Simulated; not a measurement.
In r²SCAN (plane waves, PAW), Rb in the bcc (W type) structure (Im-3m) relaxes to a = 5.747 Å.

Electronic character: metallic (no gap). Gap from r²SCAN with spin–orbit coupling: none (metallic).

An equation-of-state fit gives a bulk modulus of 2.6 GPa. The relaxed-ion elastic constants in GPa are C11 = 3.0, C12 = 2.4, C44 = 1.8. The elastic constants imply a Debye temperature near 57.3 K. The phonon dispersion is stable (no imaginary branch).

Measured, for comparison: a (Å) 5.576 [static lattice; 0 K; as given in Gábor I. Csonka, John P. Perdew, Adrienn Ruzsinszky et al., Physical Review B (2009), arXiv:0903.4037] against 5.747; B₀ (GPa) 2.9 [static lattice; 0 K; sources disagree; as given in H. Levämäki, M. P. J. Punkkinen, K. Kokko et al., Physical Review B (2014), arXiv:1402.3671] against 2.6; C11 (GPa) 3.4 [temperature not stated; as given in arXiv:1601.06701] against 3.0. The calculation is for a static lattice.

Symmetry was held in the r²SCAN relaxation. As this level gives no gap, shear constants depend on the k-mesh and smearing (Fermi–Dirac, 0.1 eV here). As this level gives no gap, phonon frequencies hold no LO–TO term and depend on the k-mesh and smearing (Fermi–Dirac, 0.1 eV here). Scalar-relativistic: spin–orbit coupling is off unless named, which matters more the heavier the elements.

Potentials: the later of the program's two PAW sets.
